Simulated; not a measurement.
# B₂H₂ (singlet): correlated methods under varied settings

Aim: run B₂H₂ (singlet) at one geometry under a spread of methods and options, and see what each costs and gives.

Computed with an electronic-structure code, Gaussian basis. Level: the settings change from run to run.

12 further runs of the same task are left out: 3 for a known fault of the program, 1 for a mislabelled method, 3 that didn't finish, 5 set aside as unsound or not needed.

**1. The geometry**

The geometry is a PBE0/def2-TZVP stationary point (not a proven minimum).

4 atoms, charge 0, spin multiplicity 1.

Atoms are counted from 1 here; the program's logs count them from 0.

Bond lengths: B1–B2 1.762 Å, B1–H3 1.199 Å, B1–H4 1.199 Å. Angles: B2–B1–H3 121.3°, B2–B1–H4 121.3°, H3–B1–H4 117.3°.

**2. CCSDT(Q)/B on RHF/STO-3G**

in.yaml

```yaml
crystal:
  periodic: [false, false, false]
  atoms:
    - {symbol: B, position_ang: [0.000000, 0.000000, 0.752901]}
    - {symbol: B, position_ang: [0.000000, 0.000000, -1.009563]}
    - {symbol: H, position_ang: [0.000000, 1.023985, 1.376457]}
    - {symbol: H, position_ang: [0.000000, -1.023985, 1.376457]}
basis:
  gaussian: {orbitals: STO-3G}
magnetization: {spin_polarized: false}
hamiltonian: {pseudopotentials: {relativity: scalar}}
correlation: {method: ccsdt_q_b, electrons: all}
scf: {omitted_lower_state_checks: [cluster_reference]}
output: {forces: true}
```

On the command line:

```sh
$ dft run in.yaml --threads 1 --pin off --events-out ev --progress --plain --max-ram 2393MiB
```

Log, shortened:

```text
Functional definition: HF
  name "HF"
  cite "Fock, Z. Phys. 61, 126 (1930) doi:10.1007/BF01340294"
  parent pbe
[...]
186 factors; integrals over basis functions are off by at most 2.2e-8 eV
[...]
mean field -1351.97228205 eV, -49.6840649657 hartree, gradient 4.7e-7 eV, S^2 0.000000; 3 other end points of the search recorded, 0 dependent functions left out; unrestricted orbitals would lower it
reference -1351.97228205 eV, -49.6840649657 hartree; 6, 6 occupied and 6, 6 virtual orbitals, 186 factors
second order -1.58669323 eV of doubles, -0.00000000 eV of singles
cycle   1  -2.14756987 eV  change   -5.6e-1 eV  update   8.1e-2
[...]
cycle  16  -2.66970985 eV  change    5.5e-7 eV  update   1.5e-6
perturbative correction -0.00270947 eV, -0.0000995711 hartree
[...]
Total energy: -1354.64470137 eV, -49.7822745641 hartree
Relativity: scalar
Atom 0 at     0.000000     0.000000     0.752901 Å, force     0.000000     0.000000     0.626937 eV/Å
Atom 1 at     0.000000     0.000000    -1.009563 Å, force     0.000000     0.000000    -0.432001 eV/Å
Atom 2 at     0.000000     1.023985     1.376457 Å, force    -0.000000    -0.337160    -0.097468 eV/Å
Atom 3 at     0.000000    -1.023985     1.376457 Å, force    -0.000000     0.337160    -0.097468 eV/Å
Dipole moment:     0.000000     0.000000     0.115137 e Å
Checks for a lower state left out: cluster_reference
```

Wall time 4.2 s (1 thread of Arm Neoverse V1, shared host).

From the report: correlation -2.6724 eV; T1 0.007; largest double amplitude 0.15.

**3. CCSD on RHF/x2c-TZVPPall**

in.yaml

```yaml
crystal:
  periodic: [false, false, false]
  atoms:
    - {symbol: B, position_ang: [0.000000, 0.000000, 0.752901]}
    - {symbol: B, position_ang: [0.000000, 0.000000, -1.009563]}
    - {symbol: H, position_ang: [0.000000, 1.023985, 1.376457]}
    - {symbol: H, position_ang: [0.000000, -1.023985, 1.376457]}
basis:
  gaussian: {orbitals: x2c-TZVPPall}
magnetization: {spin_polarized: false}
correlation: {method: ccsd, electrons: outside_noble_gas, diis_vectors: 4}
scf: {lower_state_search: off}
```

Launched as before.

Log, shortened:

```text
Functional definition: HF
  name "HF"
  cite "Fock, Z. Phys. 61, 126 (1930) doi:10.1007/BF01340294"
  parent pbe
[...]
537 factors; integrals over basis functions are off by at most 9.1e-4 eV
[...]
mean field -1370.93734239 eV, -50.3810180782 hartree, gradient 1.2e-6 eV, S^2 0.000000; 0 other end points of the search recorded, 0 dependent functions left out
2 core orbitals not correlated: weight in the atoms' cores, before any rotation towards them, 1.000 or more for the frozen orbitals, at most 0.000 for the correlated occupied ones
reference -1370.93734239 eV, -50.3810180782 hartree; 4, 4 occupied and 84, 84 virtual orbitals, 537 factors
second order -4.35395882 eV of doubles, -0.00000000 eV of singles
cycle   1  -5.04799334 eV  change   -6.9e-1 eV  update   7.4e-2
[...]
cycle  16  -5.42864626 eV  change   -3.7e-6 eV  update   3.3e-6
Total energy: -1376.36598865 eV, -50.5805171485 hartree
Relativity: scalar
Checks for a lower state left out: stability, starts, cluster_reference, orbital_swaps, neighbouring_geometries, increment
```

Run time: 1.2 s. Hardware: 1 thread of Arm Neoverse V1, shared host.

From the report: correlation -5.4286 eV; T1 0.013; largest double amplitude 0.09.

**4. BCCD(T) on RHF/def2-mTZVP**

in.yaml, as its differences from that of step 3:

```diff
@@ -8,5 +8,5 @@
 basis:
-  gaussian: {orbitals: x2c-TZVPPall}
+  gaussian: {orbitals: def2-mTZVP}
 magnetization: {spin_polarized: false}
-correlation: {method: ccsd, electrons: outside_noble_gas, diis_vectors: 4}
-scf: {lower_state_search: off}
+correlation: {method: bccd_t, electrons: all}
+output: {forces: true}
```

Launched as before.

Log, shortened:

```text
Functional definition: HF
  name "HF"
  cite "Fock, Z. Phys. 61, 126 (1930) doi:10.1007/BF01340294"
  parent pbe
[...]
423 factors; integrals over basis functions are off by at most 1.1e-3 eV
[...]
mean field -1370.44548102 eV, -50.3629425062 hartree, gradient 1.1e-6 eV, S^2 0.000000; 4 other end points of the search recorded, 0 dependent functions left out; unrestricted orbitals would lower it
determinant -1370.44548102 eV, -50.3629425062 hartree, with singles and doubles -1375.65214455 eV, -50.5542838617 hartree
determinant -1367.55594586 eV, -50.2567540476 hartree, with singles and doubles -1373.36800325 eV, -50.4703432170 hartree
reference -1370.44548102 eV, -50.3629425062 hartree; 6, 6 occupied and 38, 38 virtual orbitals, 423 factors
second order -4.12569495 eV of doubles, -0.00000000 eV of singles
cycle   1  -5.16688106 eV  change   -2.4e-1 eV  update   2.3e-2
[...]
cycle  13  -5.18236679 eV  change   -7.6e-7 eV  update   8.9e-7
perturbative correction -0.12830114 eV, -0.0047149801 hartree
[...]
Total energy: -1375.75614895 eV, -50.5581059529 hartree
Atom 0 at     0.000000     0.000000     0.752901 Å, force     0.000000    -0.000000    -0.134047 eV/Å
Atom 1 at     0.000000     0.000000    -1.009563 Å, force    -0.000000     0.000000     0.238514 eV/Å
Atom 2 at     0.000000     1.023985     1.376457 Å, force    -0.000000    -0.087059    -0.052234 eV/Å
Atom 3 at     0.000000    -1.023985     1.376457 Å, force    -0.000000     0.087059    -0.052234 eV/Å
Dipole moment:     0.000000     0.000000     0.382843 e Å
```

Wall time 2.3 s (1 thread of Arm Neoverse V1, shared host).

From the report: correlation -5.3107 eV; largest double amplitude 0.09.

**5. CISD/6-31G***

in.yaml, as its differences from that of step 4:

```diff
@@ -8,5 +8,5 @@
 basis:
-  gaussian: {orbitals: def2-mTZVP}
-magnetization: {spin_polarized: false}
-correlation: {method: bccd_t, electrons: all}
+  gaussian: {orbitals: "6-31G*"}
+hamiltonian: {pseudopotentials: {relativity: scalar}}
+correlation: {active_space: {ras: {orbitals: [4, 0, 28], electrons: 8, max_holes: 2, max_particles: 2}, fixed_orbitals: true}}
 output: {forces: true}
```

The command is unchanged.

Log, shortened:

```text
Functional definition: HF
  name "HF"
  cite "Fock, Z. Phys. 61, 126 (1930) doi:10.1007/BF01340294"
  parent pbe
[...]
346 factors; integrals over basis functions are off by at most 6.4e-4 eV
[...]
mean field -1370.36083222 eV, -50.3598317201 hartree, gradient 6.1e-6 eV, S^2 0.000000; 5 other end points of the search recorded, 0 dependent functions left out
reference -1370.36083222 eV, -50.3598317201 hartree; 6, 6 occupied and 28, 28 virtual orbitals, 346 factors
state -1374.39906284 eV, -50.5082339581 hartree
[...]
Total energy: -1374.39906284 eV, -50.5082339581 hartree
Relativity: scalar
Atom 0 at     0.000000     0.000000     0.752901 Å, force     0.000000     0.000000     0.101672 eV/Å
Atom 1 at     0.000000     0.000000    -1.009563 Å, force    -0.000000    -0.000000    -0.177898 eV/Å
Atom 2 at     0.000000     1.023985     1.376457 Å, force    -0.000000    -0.012666     0.038113 eV/Å
Atom 3 at     0.000000    -1.023985     1.376457 Å, force     0.000000     0.012666     0.038113 eV/Å
Dipole moment:    -0.000000    -0.000000     0.354929 e Å
```

Run time: 1 s. Hardware: 1 thread of Arm Neoverse V1, shared host.

From the report: 5,217 determinants.

**6. CASSCF(4,5)/6-31G***

in.yaml, as its differences from that of step 5:

```diff
@@ -9,4 +9,3 @@
   gaussian: {orbitals: "6-31G*"}
-hamiltonian: {pseudopotentials: {relativity: scalar}}
-correlation: {active_space: {ras: {orbitals: [4, 0, 28], electrons: 8, max_holes: 2, max_particles: 2}, fixed_orbitals: true}}
-output: {forces: true}
+correlation: {active_space: {window: {electrons: 4, orbitals: 5}}}
+accuracy: high
```

Launched as before.

Log, shortened:

```text
Functional definition: HF
  name "HF"
  cite "Fock, Z. Phys. 61, 126 (1930) doi:10.1007/BF01340294"
  parent pbe
[...]
701 factors; integrals over basis functions are off by at most 3.0e-9 eV
[...]
mean field -1370.00665183 eV, -50.3468158310 hartree, gradient 8.0e-8 eV, S^2 0.000000; 5 other end points of the search recorded, 0 dependent functions left out
reference -1370.00665183 eV, -50.3468158310 hartree; 6, 6 occupied and 28, 28 virtual orbitals, 701 factors
state -1371.43572064 eV, -50.3993331409 hartree
[...]
Total energy: -1371.43572064 eV, -50.3993331409 hartree
```

It took 1.3 s on 1 thread of Arm Neoverse V1, shared host.

From the report: 100 determinants; active occupations 1.98, 1.85, 0.08, 0.07, 0.02.

**7. BCCD(T)/def2-SVPD**

in.yaml, as its differences from that of step 6:

```diff
@@ -8,4 +8,6 @@
 basis:
-  gaussian: {orbitals: "6-31G*"}
-correlation: {active_space: {window: {electrons: 4, orbitals: 5}}}
+  gaussian: {orbitals: def2-SVPD}
+magnetization: {spin_polarized: false}
+hamiltonian: {xc: {name: PBE}}
+correlation: {method: bccd_t, electrons: all}
 accuracy: high
```

The command is unchanged.

Log, shortened:

```text
Functional definition: PBE
  name "PBE"
  cite "Perdew, Burke & Ernzerhof, Phys. Rev. Lett. 77, 3865 (1996) doi:10.1103/PhysRevLett.77.3865"
  parent pbe
[...]
1143 factors; integrals over basis functions are off by at most 2.8e-9 eV
[...]
mean field -1375.59675935 eV, -50.5522484931 hartree, gradient 9.4e-8 eV, S^2 0.000000; 6 other end points of the search recorded, 0 dependent functions left out; unrestricted orbitals would lower it
reference -1368.70806565 eV, -50.2990936691 hartree; 6, 6 occupied and 50, 50 virtual orbitals, 1143 factors
second order -3.98049959 eV of doubles, -0.24230832 eV of singles
cycle   1  -4.88681201 eV  change   -6.7e-1 eV  update   7.3e-2
[...]
cycle  32  -5.25326466 eV  change   2.6e-10 eV  update  2.0e-10
perturbative correction -0.12746983 eV, -0.0046844300 hartree
Total energy: -1374.08880014 eV, -50.4968320145 hartree
```

Run time: 8 s. Hardware: 1 thread of Arm Neoverse V1, shared host.

From the report: correlation -5.3807 eV; largest double amplitude 0.10.

**8. CCSD on RHF/cc-pVTZ**

in.yaml, as its differences from that of step 7:

```diff
@@ -8,6 +8,5 @@
 basis:
-  gaussian: {orbitals: def2-SVPD}
+  gaussian: {orbitals: cc-pVTZ}
 magnetization: {spin_polarized: false}
-hamiltonian: {xc: {name: PBE}}
-correlation: {method: bccd_t, electrons: all}
+correlation: {method: ccsd, electrons: valence}
 accuracy: high
```

Launched as before.

Log, shortened:

```text
Functional definition: HF
  name "HF"
  cite "Fock, Z. Phys. 61, 126 (1930) doi:10.1007/BF01340294"
  parent pbe
[...]
1436 factors; integrals over basis functions are off by at most 3.3e-9 eV
[...]
mean field -1370.54162758 eV, -50.3664758271 hartree, gradient 2.4e-8 eV, S^2 0.000000; 4 other end points of the search recorded, 0 dependent functions left out; unrestricted orbitals would lower it
determinant -1370.54162758 eV, -50.3664758271 hartree, with singles and doubles -1376.13425566 eV, -50.5720011182 hartree
determinant -1367.70441074 eV, -50.2622100314 hartree, with singles and doubles -1374.00845602 eV, -50.4938794224 hartree
2 core orbitals not correlated: weight in the atoms' cores, before any rotation towards them, 1.000 or more for the frozen orbitals, at most 0.000 for the correlated occupied ones
reference -1370.54162758 eV, -50.3664758271 hartree; 4, 4 occupied and 82, 82 virtual orbitals, 1436 factors
second order -4.37551627 eV of doubles, -0.00000000 eV of singles
cycle   1  -5.42304426 eV  change   -3.3e-1 eV  update   2.5e-2
[...]
cycle  28  -5.44569277 eV  change   2.9e-10 eV  update  1.3e-10
Total energy: -1375.98732035 eV, -50.5666013452 hartree
```

Run time: 6 s. Hardware: 1 thread of Arm Neoverse V1, shared host; peak memory 0.43 GiB.

From the report: correlation -5.4457 eV; T1 0.013; largest double amplitude 0.10.

**9. FCI/STO-3G**

in.yaml, as its differences from that of step 8:

```diff
@@ -8,5 +8,5 @@
 basis:
-  gaussian: {orbitals: cc-pVTZ}
-magnetization: {spin_polarized: false}
-correlation: {method: ccsd, electrons: valence}
-accuracy: high
+  gaussian: {orbitals: STO-3G}
+correlation: {method: fci, electrons: outside_noble_gas}
+scf: {lower_state_search: full}
+output: {forces: true}
```

Launched as before.

Log, shortened:

```text
Functional definition: HF
  name "HF"
  cite "Fock, Z. Phys. 61, 126 (1930) doi:10.1007/BF01340294"
  parent pbe
[...]
186 factors; integrals over basis functions are off by at most 1.9e-8 eV
[...]
mean field -1351.69960193 eV, -49.6740441559 hartree, gradient 4.7e-7 eV, S^2 0.000000; 3 other end points of the search recorded, 0 dependent functions left out; unrestricted orbitals would lower it
2 core orbitals not correlated: weight in the atoms' cores, before any rotation towards them, 1.000 or more for the frozen orbitals, at most 0.000 for the correlated occupied ones
reference -1351.69960193 eV, -49.6740441559 hartree; 4, 4 occupied and 6, 6 virtual orbitals, 186 factors
state -1354.35193357 eV, -49.7715155461 hartree
[...]
Total energy: -1354.35193357 eV, -49.7715155461 hartree
Atom 0 at     0.000000     0.000000     0.752901 Å, force    -0.000000     0.000000     0.625698 eV/Å
Atom 1 at     0.000000     0.000000    -1.009563 Å, force    -0.000000    -0.000000    -0.432163 eV/Å
Atom 2 at     0.000000     1.023985     1.376457 Å, force     0.000000    -0.333908    -0.096767 eV/Å
Atom 3 at     0.000000    -1.023985     1.376457 Å, force     0.000000     0.333908    -0.096767 eV/Å
Dipole moment:     0.000000     0.000000     0.114577 e Å
```

It took 0.72 s on 1 thread of Arm Neoverse V1, shared host.

From the report: 11,148 determinants, symmetry A1.

**10. BCCD on UHF/6-31G**

in.yaml, as its differences from that of step 9:

```diff
@@ -8,5 +8,5 @@
 basis:
-  gaussian: {orbitals: STO-3G}
-correlation: {method: fci, electrons: outside_noble_gas}
-scf: {lower_state_search: full}
+  gaussian: {orbitals: 6-31G}
+magnetization: {spin_polarized: true, initial_magnetization: 0}
+correlation: {method: bccd, electrons: all}
 output: {forces: true}
```

Launched as before.

Log, shortened:

```text
Functional definition: HF
  name "HF"
  cite "Fock, Z. Phys. 61, 126 (1930) doi:10.1007/BF01340294"
  parent pbe
[...]
316 factors; integrals over basis functions are off by at most 2.6e-4 eV
[...]
mean field -1370.14485249 eV, -50.3518946115 hartree, gradient 2.9e-6 eV, S^2 0.837975; 20 other end points of the search recorded, 0 dependent functions left out
determinant -1370.14485249 eV, -50.3518946115 hartree, with singles and doubles -1373.00227334 eV, -50.4569028908 hartree
determinant -1369.75372917 eV, -50.3375210945 hartree, with singles and doubles -1372.86266616 eV, -50.4517724216 hartree
determinant -1368.45895537 eV, -50.2899390350 hartree, with singles and doubles -1371.57594634 eV, -50.4044863403 hartree
determinant -1367.03717457 eV, -50.2376895545 hartree, with singles and doubles -1370.68873499 eV, -50.3718819248 hartree
[...]
determinant -1369.75372917 eV, -50.3375210945 hartree, with singles and doubles -1372.95834099 eV, -50.4552884070 hartree
reference -1370.14485249 eV, -50.3518946115 hartree; 6, 6 occupied and 16, 16 virtual orbitals, 316 factors
second order -2.04952998 eV of doubles, -0.00000000 eV of singles
cycle   1  -2.87372978 eV  change    3.3e-3 eV  update   1.5e-2
[...]
cycle  19  -2.87633875 eV  change   -1.8e-7 eV  update   3.1e-7
WARN: the results are in doubt because among natural orbitals full CI differs from the method by +0.262 eV
[...]
Total energy: -1373.02119124 eV, -50.4575981109 hartree
Atom 0 at     0.000000     0.000000     0.752901 Å, force     0.000000     0.000000    -1.114521 eV/Å
Atom 1 at     0.000000     0.000000    -1.009563 Å, force    -0.000000     0.000000     1.239636 eV/Å
Atom 2 at     0.000000     1.023985     1.376457 Å, force    -0.000000     0.253200    -0.062558 eV/Å
Atom 3 at     0.000000    -1.023985     1.376457 Å, force    -0.000000    -0.253200    -0.062558 eV/Å
Dipole moment:    -0.000000    -0.000000     0.021746 e Å
In doubt: among natural orbitals full CI differs from the method by +0.262 eV
```

Run time: 2.5 s. Hardware: 1 thread of Arm Neoverse V1, shared host.

From the report: ⟨S²⟩ of the determinant 0.838 (pure singlet: 0.00); correlation -2.8763 eV; largest double amplitude 0.21. The determinant is far from a pure spin state, so its energy mixes those of several spin states (harmless only where they are near-degenerate, as at dissociation). Mind the lines of doubt at the end of the log.

**11. The runs in one table**

 † marks a result that the program doubts.

| level | correlated | functions | energy (eV) | time |
| --- | --- | --- | --- | --- |
| CCSDT(Q)/B on RHF/STO-3G (relativity set) | all | 12 | -1354.6447 | 4.2 s |
| CCSD on RHF/x2c-TZVPPall | outside noble gas | 90 | -1376.3660 | 1.2 s |
| BCCD(T) on RHF/def2-mTZVP | all | 44 | -1375.7561 | 2.3 s |
| CISD/6-31G* (relativity set) | outside noble gas | 34 | -1374.3991 | 1 s |
| CASSCF(4,5)/6-31G* |  | 34 | -1371.4357 | 1.3 s |
| BCCD(T)/def2-SVPD (on PBE orbitals) | all | 56 | -1374.0888 | 8 s |
| CCSD on RHF/cc-pVTZ | valence | 88 | -1375.9873 | 6 s |
| FCI/STO-3G | outside noble gas | 12 | -1354.3519 | 0.72 s |
| BCCD on UHF/6-31G † | all | 22 | -1373.0212 | 2.5 s |

**12. Results**

| quantity | value |
| --- | --- |
| runs | 9 |
| quickest | FCI/STO-3G, 0.72 s |
| slowest | BCCD(T)/def2-SVPD (on PBE orbitals), 8 s |

**Reading.** Total energies in different bases, with other cores or another treatment of relativity can't be set against each other. BCCD(T)/def2-SVPD (on PBE orbitals) took 11 times as long as FCI/STO-3G; the jobs differ in more than the method.
